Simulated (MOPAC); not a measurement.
# O2 (oxygen) at MNDOD

What is the vertical ionisation energy of O2 (oxygen) at MNDOD? 

Program for the calculation: MOPAC 23.2.5.

8 further runs of the same task are left out: 8 set aside as unsound or not needed.

**Experimental background.**

From Huber and Herzberg, Constants of Diatomic Molecules, for the gas: harmonic wavenumber 1580.19 cm⁻¹.

The results are compared with them further down.

## Step 1: The molecule

O2: 2 atoms, total charge 0, spin state triplet. As SMILES, `O=O`. Geometry: optimised at MNDOD.

Bond lengths: O1–O2 1.134 Å.

## Step 2: The harmonic vibrations at MNDOD

run.mop reads:

```
THERMO FORCE TRIPLET UHF MNDOD THREADS=1 AUX(PRECISION=6)
O2, MNDOD

O 0.489778 1 -0.138261 1 0.253004 1
O -0.468548 1 0.171554 1 -0.267388 1
```

Command:

```bash
$ mopac run.mop
```

run.out (excerpt; [...] marks lines left out):

```text
MOPAC v23.2.5
MNDOD CALCULATION RESULTS
[...]
           Empirical Formula: O2  =     2 atoms
      MOLECULAR POINT GROUP   :   D*h
[...]
 DIPOLE           X         Y         Z       TOTAL
 POINT-CHG.     0.000     0.000     0.000     0.000
 HYBRID        -0.000     0.000    -0.000     0.000
 SUM            0.000     0.000    -0.000     0.000
          GRADIENT NORM =   0.00580
[...]
          ZERO POINT ENERGY       3.544 KCAL/MOL
[...]
 FREQUENCY          2479.11         O 1 -- O 2        +100.0% (100.0%)    100.0%
[...]
   TEMP. (K)   PARTITION FUNCTION   H.O.F.    ENTHALPY  HEAT CAPACITY ENTROPY
                                   KCAL/MOL   CAL/MOLE    CAL/K/MOL  CAL/K/MOL
 298.00  VIB.     0.1000D+01                     0.0450     0.0018     0.0002
         ROT.     0.6316D+02                   592.2035     1.9873    10.2259
         INT.     0.6316D+02                   592.2484     1.9891    10.2261
         TRA.     0.1750D+27                  1480.5087     4.9681    36.3192
         TOT.                      -15.987    2072.7571     6.9572    46.5453
 200.00  VIB.     0.1000D+01                     0.0001     0.0000     0.0000
         ROT.     0.4239D+02                   397.4520     1.9873     9.4334
[...]
           FORCE CONSTANT IN CARTESIAN COORDINATES (Millidynes/A)
    ATOM   CHEMICAL       X               Y               Z
   NUMBER   SYMBOL  FORCE CONSTANT  FORCE CONSTANT  FORCE CONSTANT
      1       O       28.965019        0.012808        0.012808
      2       O       28.965019        0.012808        0.012808
[...]
 * JOB ENDED NORMALLY *
[...]
```

Wall time 0.04 s (1 thread of Arm Neoverse N1, shared host).

## Step 3: The doublet cation: a single-point energy at MNDOD

input.mop reads:

```
MNDOD UHF 1SCF CHARGE=1 DISP AUX(PRECISION=6) THREADS=1
job O2

O      0.489778 +1    -0.138261 +1     0.253004 +1
O     -0.468548 +1     0.171554 +1    -0.267388 +1
```

Command:

```bash
$ mopac input.mop
```

input.out (excerpt; [...] marks lines left out):

```text
MOPAC v23.2.5
MNDOD CALCULATION RESULTS
[...]
           Empirical Formula: O2  =     2 atoms
      MOLECULAR POINT GROUP   :   D*h
[...]
     SCF FIELD WAS ACHIEVED
[...]
                              SUM =        264.23349 KCAL/MOL = FINAL HEAT OF FORMATION
          TOTAL ENERGY            =       -629.44433 EV
          ELECTRONIC ENERGY       =      -1001.99122 EV
          CORE-CORE REPULSION     =        372.54689 EV
          COSMO AREA              =         49.06 SQUARE ANGSTROMS
          COSMO VOLUME            =         31.36 CUBIC ANGSTROMS
          IONIZATION POTENTIAL    =         22.827454 EV
          ALPHA SOMO LUMO (EV)    =        -22.827-12.121
          BETA  SOMO LUMO (EV)    =        -27.120-11.696
          NO. OF ALPHA ELECTRONS  =          6
          NO. OF BETA  ELECTRONS  =          5
          MOLECULAR WEIGHT        =         31.9988         POINT GROUP:  D*h
[...]
                             CARTESIAN COORDINATES
   1    O        0.489778000    -0.138261000     0.253004000
   2    O       -0.468548000     0.171554000    -0.267388000
           Empirical Formula: O2  =     2 atoms
      MOLECULAR POINT GROUP   :   D*h
[...]
              NET ATOMIC CHARGES AND DIPOLE CONTRIBUTIONS
  ATOM NO.   TYPE          CHARGE      No. of ELECS.   s-Pop       p-Pop
    1          O           0.500000        5.5000     1.92758     3.57242
    2          O           0.500000        5.5000     1.92758     3.57242
 DIPOLE           X         Y         Z       TOTAL
 POINT-CHG.    -0.000     0.000    -0.000     0.000
 HYBRID         0.000    -0.000     0.000     0.000
 SUM           -0.000     0.000    -0.000     0.000
[...]
                    (S**2)  =    0.750598
[...]
 * JOB ENDED NORMALLY *
[...]
```

It took 0.04 s on 1 thread of Arm Neoverse N1, shared host.

## Step 4: What came out

At MNDOD:

| quantity | value |
| --- | --- |
| run 2, MNDOD: heat of formation | -16.0 kcal/mol |
| run 2, MNDOD: harmonic wavenumber | 2479 cm⁻¹ |
| run 2, MNDOD: zero-point energy | 14.8 kJ/mol |
| doublet cation: total energy | -23.13165 Eh |
| doublet cation: HOMO energy (over α and β) | -22.83 eV |
| doublet cation: heat of formation | 264.2 kcal/mol |
| doublet cation: ⟨S²⟩ | 0.751 |
| vertical ionisation energy (to the doublet cation) | 12.152 eV |

**Reading.** The vertical ionisation energy comes to 12.15 eV (1172 kJ/mol). The one mode (run 2, MNDOD) is real, so the shape is a minimum at this level. The measured harmonic wavenumber is 1580 cm⁻¹ (Huber and Herzberg, Constants of Diatomic Molecules); the computed value is 899 cm⁻¹ (57 %) too high.
